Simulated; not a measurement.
In the unnamed program at the PBEsol level (PAW), YSi2 in the hexagonal phase (P6/mmm; Y on 1a, Si on 2d) relaxes to a = 4.060 Å, c = 3.909 Å. Against the elements it lies at -60 kJ/mol of atoms, with no fitted shifts.

Electronic character: metallic (no gap). Gap from PBEsol with spin–orbit coupling: none (metallic).

The bulk modulus is 89.9 GPa. The relaxed-ion elastic constants in GPa are C11 = 117, C12 = 122, C13 = 54.1, C33 = 136, C44 = 54.9. The highest mode at Γ lies at 52.5 meV.

Measured, for comparison: ΔH_f (eV/atom) -0.64 [room temperature; 298 K; as given in Amanda Wang, Ryan Kingsbury, Matthew McDermott et al., Scientific Reports (2021), doi:10.1038/s41598-021-94550-5] against -0.62. The calculation is for a static lattice.

Its axis ratio c/a = 0.96 departs by over 6 % from that of the usual cell of this phase: another minimum, or an error of the functional. The cell was relaxed with PBEsol under the symmetry of its start. At this level the phase is mechanically unstable. The run is not spin-polarised. As this level gives no gap, shear constants depend on the k-mesh and smearing (Fermi–Dirac, 0.1 eV here). On the denser mesh and wider smearing of the elastic run this cell carries a stress of 0.3 GPa. The references are the lowest solids computed at this level, not always the standard phases. Scalar-relativistic: spin–orbit coupling is off unless named, which matters more the heavier the elements.

Potentials: the later of the program's two PAW sets.
